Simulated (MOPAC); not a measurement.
A run for MOPAC: PM3 on H2O (SMILES O).

```
PM3 1SCF PRECISE CHARGE=0 THREADS=1
H2O

O     -0.21921492 1     0.30778628 1     0.17249084 1
H      0.30394542 1     0.10224478 1     0.96662942 1
H      0.12508768 1    -0.26414696 1    -0.51973432 1
```

Output:

```
*******************************************************************************
 **                                                                           **
 **                              MOPAC v23.2.5                                **
 **                                                                           **
 *******************************************************************************
 ** MOPAC's Digital Object Identifier: https://doi.org/10.5281/zenodo.6511958 **
 **                                                                           **
 ** Please cite the open-source release paper for use of this MOPAC version:  **
 ** J. E. Moussa and J. J. P. Stewart (2026)                                  **
 ** MOPAC: An open-source semiempirical molecular orbital program             **
 ** J. Open Source Softw., 11(119), 8025, https://doi.org/10.21105/joss.08025 **
 *******************************************************************************

                              PM3 CALCULATION RESULTS

 *******************************************************************************
 *  PM3        - The PM3 Hamiltonian to be used
 *
 *
 *
 *                 CHARGE ON SYSTEM = 0
 *
 *
 *
 *  PRECISE    - TIGHTER CRITERIA TO BE USED
 *  1SCF       - DO 1 SCF AND THEN STOP
 *  THREADS=1  - MULTI-THREADING NOT USED
 *  T=         - A TIME OF 172800.0 SECONDS REQUESTED
 *  DUMP=N     - RESTART FILE WRITTEN EVERY 7200.0 SECONDS REQUESTED
 *******************************************************************************
PM3 1SCF PRECISE CHARGE=0 THREADS=1
 H2O

   ATOM   CHEMICAL          X               Y               Z
  NUMBER   SYMBOL      (ANGSTROMS)     (ANGSTROMS)     (ANGSTROMS)

     1       O         -0.21921492  *   0.30778628  *   0.17249084  *
     2       H          0.30394542  *   0.10224478  *   0.96662942  *
     3       H          0.12508768  *  -0.26414696  *  -0.51973432  *



          CARTESIAN COORDINATES

    NO.       ATOM           X           Y           Z

     1         O         -0.2192      0.3078      0.1725
     2         H          0.3039      0.1022      0.9666
     3         H          0.1251     -0.2641     -0.5197

  H: (PM3): J. J. P. STEWART, J. COMP. CHEM. 10, 209 (1989).
  O: (PM3): J. J. P. STEWART, J. COMP. CHEM. 10, 209 (1989).

           Empirical Formula: H2 O  =     3 atoms



      MOLECULAR POINT GROUP   :   C2v


      RHF CALCULATION, NO. OF DOUBLY OCCUPIED LEVELS = 4


 -------------------------------------------------------------------------------
 PM3 1SCF PRECISE CHARGE=0 THREADS=1
 H2O



     1SCF WAS SPECIFIED, SO BFGS WAS NOT USED
     SCF FIELD WAS ACHIEVED


                              PM3 CALCULATION
                                                       MOPAC v23.2.5 Linux




          FINAL HEAT OF FORMATION =        -53.04892 KCAL/MOL =    -221.95668 KJ/MOL


          COSMO AREA              =         42.43 SQUARE ANGSTROMS
          COSMO VOLUME            =         25.24 CUBIC ANGSTROMS

          IONIZATION POTENTIAL    =         12.317727 EV
          HOMO LUMO ENERGIES (EV) =        -12.318  3.963
          NO. OF FILLED LEVELS    =          4
          MOLECULAR WEIGHT        =         18.0152         POINT GROUP:  C2v

          MOLECULAR DIMENSIONS (Angstroms)

            Atom       Atom       Distance
            H     3    H     2     1.54127
            H     2    O     1     0.58463
            O     1    H     3     0.00000


          SCF CALCULATIONS        =          1





   ATOM   CHEMICAL          X               Y               Z
  NUMBER   SYMBOL      (ANGSTROMS)     (ANGSTROMS)     (ANGSTROMS)

     1       O         -0.21921492  *   0.30778628  *   0.17249084  *
     2       H          0.30394542  *   0.10224478  *   0.96662942  *
     3       H          0.12508768  *  -0.26414696  *  -0.51973432  *

                             CARTESIAN COORDINATES

   1    O       -0.219214920     0.307786280     0.172490840
   2    H        0.303945420     0.102244780     0.966629420
   3    H        0.125087680    -0.264146960    -0.519734320


           Empirical Formula: H2 O  =     3 atoms



      MOLECULAR POINT GROUP   :   C2v


                  EIGENVALUES
 -36.53484 -17.38658 -14.61147 -12.31773   3.96269   5.14738


              NET ATOMIC CHARGES AND DIPOLE CONTRIBUTIONS

  ATOM NO.   TYPE          CHARGE      No. of ELECS.   s-Pop       p-Pop
    1          O          -0.353546        6.3535     1.77477     4.57878
    2          H           0.176747        0.8233     0.82325
    3          H           0.176798        0.8232     0.82320
 DIPOLE           X         Y         Z       TOTAL
 POINT-CHG.     0.737    -0.660     0.086     0.993
 HYBRID         0.568    -0.513     0.056     0.767
 SUM            1.305    -1.173     0.143     1.760


          ATOMIC ORBITAL ELECTRON POPULATIONS

     Atom    s        px        py        pz
    1  O   1.77477   1.65666   1.68391   1.23821
    2  H   0.82325
    3  H   0.82320

 **********************
 *                    *
 * JOB ENDED NORMALLY *
 *                    *
 **********************




 == MOPAC DONE ==
```

The run finished.

Cost: about 0.03 core-seconds (a rough figure).
